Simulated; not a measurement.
Elastic constant C12 of some fcc solids

Method: r²SCAN (PAW). References are measured values corrected to a static lattice or taken at low temperature (these still hold zero-point motion).

Values in GPa.

```
solid   reference  r²SCAN  error (%)
------  ---------  ------  ---------
fcc Pt        254     242       -4.7
fcc Cu        125     143      +14.4
fcc Au        170     144      -15.3
fcc Al       61.9    73.3      +18.4
fcc Ag       97.3    92.7       -4.7
fcc Pd        176     170       -3.4
```

Over these 6 solids the mean error is +0.8 %, the mean absolute error 10.2 % (median 9.6 %), and the worst case fcc Al at +18.4 %; the value is below the reference in 4 of 6 cases.

All these references are low-temperature values that still hold zero-point motion.

Spin–orbit coupling is left out, also for the solids with elements from indium on (fcc Pt, fcc Au); its size isn't shown.

Differences are worked out from the printed values.

Each level is taken at its own relaxed cell. The program's density-functional and Hartree–Fock values are scalar-relativistic unless marked +SOC, with PAW data made under PBE.

The program's runs of these crystals have no spin polarisation. A magnetic state wasn't tried for fcc Pt, fcc Pd with meta-GGA or hybrid levels, which favour moments.

Not in this set, of the fcc solids with a reference value in our tables and a result at some level: 3 for a reference at room or unstated temperature (fcc Ir, fcc Pb, fcc Rh); 1 for a run that failed a test (r²SCAN) (fcc Ni). These can be a level's worst cases. Values held back for tests aren't counted. Layered and molecular crystals are counted apart. The metals Ce to Yb are counted apart.

References as tabulated in Li et al. (2021), arXiv:2102.01972; Malica and Corso (2021), arXiv:2109.00459.

The program is an electronic-structure code.
